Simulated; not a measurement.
**Pt: computed property card**

Pt:
Space group Fm-3m (No. 225); a = b = c = 3.940 Å, α = β = γ = 90.00°

```tsv
atom	site	symmetry	x	y	z
Pt	4a	m-3m	0.0000	0.0000	0.0000
```
(The calculation used a cell of 1 atom; values per cell refer to that cell.)

Space group Fm-3m (No. 225), fcc (Cu type); conventional cell a = b = c = 3.9402 Å, α = β = γ = 90.00°.

Method: DFT-r²SCAN with PAW potentials. Structure relaxed to zero pressure with the same functional. Other levels are named where they apply.

**Cell and energy**

```
Item                  Result
---------------  -----------
Volume per atom     15.29 Å³
Density          21.18 g/cm³
```

**Electronic structure**

```
Quantity                                                                    Value
------------------------------------  -------------------------------------------
Electronic character                                            metallic (no gap)
Density of states at the Fermi level  2.0 states/eV per atom (mean over ±0.08 eV)
Gap with spin–orbit coupling                                      none (metallic)
```

**Mechanics**

```
Property                                                                      Result
--------------------------------------------  --------------------------------------
Bulk modulus (Birch–Murnaghan fit)                                           271 GPa
Pressure derivative B′                                                           5.5
Elastic constants (relaxed ions, GPa)               C11 = 334, C12 = 240, C44 = 72.0
Mechanical stability                          stable (all eigenvalues of C positive)
Hill bulk and shear moduli                                          272 and 60.5 GPa
Young's modulus                                                              169 GPa
Poisson's ratio                                                                 0.40
Debye temperature from the elastic constants                                   229 K
```

Measured values beside these (the calculation is for a static lattice, so differences also hold thermal and zero-point effects unless the basis says static lattice):

| quantity | measured | r²SCAN | basis and source |
|---|---|---|---|
| a (Å) | 3.913 | 3.940 | static lattice; 0 K; static lattice: zero-point anharmonic expansion removed; as given in Daniel Mejia-Rodriguez, S. B. Trickey, Physical review. B. (2018), arXiv:1807.09216 |
| B₀ (GPa) | 289 | 271 | static lattice; 0 K; corrected for temperature and zero-point phonon effects; as given in H. Levämäki, M. P. J. Punkkinen, K. Kokko et al., Physical Review B (2014), arXiv:1402.3671 |
| C11 (GPa) | 358 | 334 | 0 K or low temperature; 0 K; low-temperature values given for 0 K; zero-point effects included; as given in Changle Li, Song Lu, Levente Vitos, Scripta Materialia (2021), arXiv:2102.01972 |
| C12 (GPa) | 254 | 240 | 0 K or low temperature; 0 K; low-temperature values given for 0 K; zero-point effects included; as given in Changle Li, Song Lu, Levente Vitos, Scripta Materialia (2021), arXiv:2102.01972 |
| C44 (GPa) | 77.4 | 72.0 | 0 K or low temperature; 0 K; low-temperature values given for 0 K; zero-point effects included; as given in Changle Li, Song Lu, Levente Vitos, Scripta Materialia (2021), arXiv:2102.01972 |

The cell was relaxed with r²SCAN under the symmetry of its start. The run is not spin-polarised. As this level gives no gap, shear constants depend on the k-mesh and smearing (Fermi–Dirac, 0.1 eV here). On the denser mesh and wider smearing of the elastic run this cell carries a stress of 0.3 GPa. Spin–orbit coupling is left out wherever it is not named.

Potentials: the later of the program's two PAW sets.
